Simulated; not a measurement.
## Formation enthalpy of rock-salt LiI: levels of theory against measurement

Reference value: -1.400 eV/atom (measured, 298 K, copied from a table, unchecked, not corrected to a static lattice; as tabulated in Wang et al. (2021), doi:10.1038/s41598-021-94550-5).

```tsv
level (code)	value (eV/atom)
LDA	-1.246
PBE	-1.202
PBEsol	?
r²SCAN	-1.367
HSE06	?
PBE0	-1.346
```

What belongs in the gaps?


- PBEsol, value (eV/atom): -1.219
- HSE06, value (eV/atom): -1.330

Differences against the reference: LDA +0.154 eV/atom, PBE +0.198 eV/atom, PBEsol +0.181 eV/atom, r²SCAN +0.033 eV/atom, HSE06 +0.070 eV/atom, PBE0 +0.054 eV/atom.

The best agreement in this table is that of r²SCAN (+0.033 eV/atom). PBE (+0.198 eV/atom) lies farthest from it. Within 0.1 eV/atom: r²SCAN, HSE06, PBE0. The least costly first-principles kind among them: DFT without exact exchange (r²SCAN). All 6 levels lie above the reference.

The reference has no zero-point or thermal correction, while the calculations are for a static lattice, so the differences are not the levels' errors alone.  Density-functional levels without +SOC have no spin–orbit coupling, which shifts binding energies of heavy elements. PBE: an element that serves as reference relaxed to a cell well above its measured volume. Each level is taken at its own relaxed cell. Cutoffs and k meshes differ between the levels. The program's density-functional and Hartree–Fock values are scalar-relativistic unless marked +SOC, with PAW data made under PBE.

Differences are worked out from the printed values.
